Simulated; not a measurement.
# BNH₃ (quartet): correlated methods under varied settings at distance B1–H4 along a hydrogen transfer = 1.194 Å

Aim: run BNH₃ (quartet) at one geometry under a spread of methods and options, and see what each costs and gives.

Program: an electronic-structure code, Gaussian basis. Level of theory: the settings change from run to run. These are calculated values, not measurements.

16 further runs of the same task are left out: 8 for a known fault of the program, 4 that didn't finish, 4 set aside as unsound or not needed.

**1. The system**

The geometry derives from fragments relaxed apart (PBE0/def2-TZVP) and kept rigid, so it is no stationary point. A hydrogen atom is moved between rigid fragments.

5 atoms, charge 0, spin multiplicity 4.

Atoms are counted from 1 here; the program's logs count them from 0.

Bond lengths: B1–H2 1.193 Å, B1–H3 1.193 Å, B1–H4 1.193 Å. Angles: H2–B1–H3 120.0°, H2–B1–H4 120.0°, H3–B1–H4 120.0°.

**2. BCCD(T) on ROHF/def2-SVP**

in.yaml reads:

```yaml
crystal:
  periodic: [false, false, false]
  atoms:
    - {symbol: B, position_ang: [-1.424742, 0.000000, 0.000000]}
    - {symbol: H, position_ang: [-2.021475, 1.033571, 0.000000]}
    - {symbol: H, position_ang: [-2.021475, -1.033571, 0.000000]}
    - {symbol: H, position_ang: [-0.231276, 0.000000, 0.000000]}
    - {symbol: N, position_ang: [1.407258, 0.000000, 0.000000]}
basis:
  gaussian: {orbitals: def2-SVP, fitting: {mean_field: def2-universal-jkfit}}
magnetization: {spin_polarized: false, initial_magnetization: 3}
hamiltonian: {pseudopotentials: {relativity: scalar}}
correlation: {method: bccd_t, electrons: all}
```

On the command line:

```console
dft run in.yaml --threads 1 --pin off --events-out ev --progress --plain --max-ram 2393MiB
```

Standard output:

```text
Functional definition: HF
  name "HF"
  cite "Fock, Z. Phys. 61, 126 (1930) doi:10.1007/BF01340294"
  parent pbe
  exchange = exact_x
  correlation = 0
206 factors; integrals over basis functions are off by at most 2.6e-1 eV
mean field evaluation 1: about -2194.2738 eV, gradient 1.3e1 eV
mean field evaluation 2: about -2195.9477 eV, gradient 4.6e0 eV
mean field evaluation 4: about -2196.1398 eV, gradient 7.2e-1 eV
mean field evaluation 8: about -2194.2734 eV, gradient 1.3e1 eV
mean field -2196.14691416 eV, -80.7069104935 hartree, gradient 6.6e-7 eV, S^2 3.750000; 0 other end points of the search recorded, 0 dependent functions left out
mean field evaluation 16: about -2196.2572 eV, gradient 8.7e-1 eV
reference -2196.14691416 eV, -80.7069104935 hartree; 9, 6 occupied and 34, 37 virtual orbitals, 206 factors
second order -4.71903178 eV of doubles, -0.07628512 eV of singles
cycle   1  -5.61869594 eV  change   -8.2e-1 eV  update   5.3e-2
cycle   2  -5.84600018 eV  change   -2.3e-1 eV  update   1.7e-2
cycle   3  -5.85287180 eV  change   -6.9e-3 eV  update   6.1e-3
cycle   4  -5.85067877 eV  change    2.2e-3 eV  update   2.7e-3
cycle   5  -5.85027726 eV  change    4.0e-4 eV  update   1.2e-3
cycle   6  -5.85006237 eV  change    2.1e-4 eV  update   3.3e-4
cycle   7  -5.85003975 eV  change    2.3e-5 eV  update   1.3e-4
cycle   8  -5.85005330 eV  change   -1.4e-5 eV  update   5.4e-5
cycle   9  -5.85004631 eV  change    7.0e-6 eV  update   1.8e-5
perturbative correction -0.08268894 eV, -0.0030387626 hartree
Total energy: -2202.07964942 eV, -80.9249344929 hartree
Relativity: scalar
```

Run time: 1.2 s. Hardware: 1 thread of Arm Neoverse V1, shared host.

From the report: correlation -5.9327 eV; largest double amplitude 0.04.

**3. MP2 on UHF/cc-pVDZ**

Edit in.yaml of step 2 so:

```diff
@@ -9,5 +9,5 @@
 basis:
-  gaussian: {orbitals: def2-SVP, fitting: {mean_field: def2-universal-jkfit}}
-magnetization: {spin_polarized: false, initial_magnetization: 3}
-hamiltonian: {pseudopotentials: {relativity: scalar}}
-correlation: {method: bccd_t, electrons: all}
+  gaussian: {orbitals: cc-pVDZ}
+magnetization: {spin_polarized: true, initial_magnetization: 3}
+correlation: {method: mp2, electrons: valence}
+accuracy: high
```

The command is unchanged.

Standard output:

```text
Functional definition: HF
  name "HF"
  cite "Fock, Z. Phys. 61, 126 (1930) doi:10.1007/BF01340294"
  parent pbe
  exchange = exact_x
  correlation = 0
901 factors; integrals over basis functions are off by at most 3.4e-9 eV
mean field evaluation 1: about -2196.1681 eV, gradient 1.0e1 eV
mean field evaluation 2: about -2196.1684 eV, gradient 1.0e1 eV
mean field evaluation 4: about -2197.3755 eV, gradient 8.5e-1 eV
mean field evaluation 8: about -2197.3883 eV, gradient 1.8e-3 eV
mean field -2197.38832944 eV, -80.7525316637 hartree, gradient 2.4e-8 eV, S^2 3.758001; 0 other end points of the search recorded, 0 dependent functions left out
2 core orbitals not correlated: weight in the atoms' cores, before any rotation towards them, 1.000 or more for the frozen orbitals, at most 0.000 for the correlated occupied ones
reference -2197.38832944 eV, -80.7525316637 hartree; 7, 4 occupied and 34, 37 virtual orbitals, 901 factors
second order -4.60486977 eV of doubles, -0.00000000 eV of singles
Total energy: -2201.99319921 eV, -80.9217575063 hartree
```

It took 0.39 s on 1 thread of Arm Neoverse V1, shared host.

From the report: ⟨S²⟩ of the determinant 3.758 (pure quartet: 3.75).

**4. CCSD(T)/cc-pVDZ**

Edit in.yaml of step 3 so:

```diff
@@ -11,3 +11,5 @@
 magnetization: {spin_polarized: true, initial_magnetization: 3}
-correlation: {method: mp2, electrons: valence}
+hamiltonian: {xc: {name: PBE}}
+correlation: {method: ccsd_t, electrons: outside_noble_gas}
 accuracy: high
+scf: {lower_state_search: full}
```

Same command.

Standard output, shortened:

```text
Functional definition: PBE
  name "PBE"
  cite "Perdew, Burke & Ernzerhof, Phys. Rev. Lett. 77, 3865 (1996) doi:10.1103/PhysRevLett.77.3865"
  parent pbe
[...]
901 factors; integrals over basis functions are off by at most 3.4e-9 eV
[...]
mean field -2205.42419152 eV, -81.0478441483 hartree, gradient 3.0e-8 eV, S^2 3.752736; 2 other end points of the search recorded, 0 dependent functions left out
2 core orbitals not correlated: weight in the atoms' cores, before any rotation towards them, 1.000 or more for the frozen orbitals, at most 0.000 for the correlated occupied ones
reference -2196.90116043 eV, -80.7346285328 hartree; 7, 4 occupied and 34, 37 virtual orbitals, 901 factors
second order -4.84520590 eV of doubles, -0.28571792 eV of singles
cycle   1  -5.87311166 eV  change   -7.4e-1 eV  update   5.2e-2
[...]
cycle  22  -6.13382941 eV  change  -3.0e-11 eV  update  5.8e-10
perturbative correction -0.08671933 eV, -0.0031868764 hartree
Total energy: -2203.12170916 eV, -80.9632294823 hartree
```

It took 5.5 s on 1 thread of Arm Neoverse V1, shared host.

From the report: ⟨S²⟩ of the determinant 3.753 (pure quartet: 3.75); correlation -6.2205 eV; T1 0.028; largest double amplitude 0.04. The orbitals are Kohn-Sham ones, so correlation energy and T1 don't compare with those on Hartree-Fock orbitals.

**5. CCSD/cc-pVDZ**

Edit in.yaml of step 4 so:

```diff
@@ -11,5 +11,4 @@
 magnetization: {spin_polarized: true, initial_magnetization: 3}
-hamiltonian: {xc: {name: PBE}}
-correlation: {method: ccsd_t, electrons: outside_noble_gas}
-accuracy: high
-scf: {lower_state_search: full}
+hamiltonian: {xc: {name: r2SCAN}}
+correlation: {method: ccsd, electrons: outside_noble_gas, diis_vectors: 4}
+output: {forces: true}
```

Launched as before.

Standard output, shortened:

```text
Functional definition: r2SCAN
  name "r2SCAN"
  cite "Furness, Kaplan, Ning, Perdew & Sun, J. Phys. Chem. Lett. 11, 8208 (2020) doi:10.1021/acs.jpclett.0c02405"
  cite "Furness, Kaplan, Ning, Perdew & Sun, J. Phys. Chem. Lett. 11, 9248 (2020) doi:10.1021/acs.jpclett.0c03077"
  parent r2scan
[...]
397 factors; integrals over basis functions are off by at most 1.5e-3 eV
[...]
mean field -2207.63463166 eV, -81.1290763249 hartree, gradient 2.9e-6 eV, S^2 3.755810; 0 other end points of the search recorded, 0 dependent functions left out
2 core orbitals not correlated: weight in the atoms' cores, before any rotation towards them, 1.000 or more for the frozen orbitals, at most 0.000 for the correlated occupied ones
reference -2197.07307758 eV, -80.7409463713 hartree; 7, 4 occupied and 34, 37 virtual orbitals, 397 factors
second order -4.78148836 eV of doubles, -0.18852653 eV of singles
cycle   1  -5.72989276 eV  change   -7.6e-1 eV  update   5.2e-2
[...]
cycle  12  -5.98535787 eV  change   -4.8e-7 eV  update   1.5e-6
[...]
Total energy: -2203.05843544 eV, -80.9609042159 hartree
Atom 0 at    -1.424742     0.000000     0.000000 Å, force    -0.470215    -0.000000    -0.000000 eV/Å
Atom 1 at    -2.021475     1.033571     0.000000 Å, force    -0.222985     0.325193     0.000000 eV/Å
Atom 2 at    -2.021475    -1.033571     0.000000 Å, force    -0.222985    -0.325193    -0.000000 eV/Å
Atom 3 at    -0.231276     0.000000     0.000000 Å, force    -0.917994    -0.000000    -0.000000 eV/Å
Atom 4 at     1.407258     0.000000     0.000000 Å, force     1.834179     0.000000    -0.000000 eV/Å
Dipole moment:    -0.003881     0.000000     0.000000 e Å
```

It took 4.8 s on 1 thread of Arm Neoverse V1, shared host.

From the report: ⟨S²⟩ of the determinant 3.756 (pure quartet: 3.75); correlation -5.9854 eV; T1 0.022; largest double amplitude 0.04. The orbitals are Kohn-Sham ones, so correlation energy and T1 don't compare with those on Hartree-Fock orbitals.

**6. All runs side by side**

Where basis and cores are those of an earlier UCCSDT(Q)/cc-pVDZ run (-2203.1856 eV), and the state is the same kind, the miss against it is given.

```csv
level,correlated,functions,energy (eV),from UCCSDT(Q) (meV),time
BCCD(T) on ROHF/def2-SVP (relativity set),all,43,-2202.0796,,1.2 s
MP2 on UHF/cc-pVDZ,valence,43,-2201.9932,1192.4,0.39 s
CCSD(T)/cc-pVDZ (on PBE orbitals),outside noble gas,43,-2203.1217,63.9,5.5 s
CCSD/cc-pVDZ (on r2SCAN orbitals),outside noble gas,43,-2203.0584,127.2,4.8 s
```

**7. What came out**

| quantity | value |
| --- | --- |
| runs | 4 |
| quickest | MP2 on UHF/cc-pVDZ, 0.39 s |
| slowest | CCSD(T)/cc-pVDZ (on PBE orbitals), 5.5 s |

What this shows: Total energies in different bases, with other cores or another treatment of relativity can't be set against each other. CCSD(T)/cc-pVDZ (on PBE orbitals) took 14 times as long as MP2 on UHF/cc-pVDZ; the jobs differ in more than the method. Among the correlated runs with a miss given, it spans +64 to +1192 meV. Cores frozen from Kohn-Sham orbitals shift the total energy.
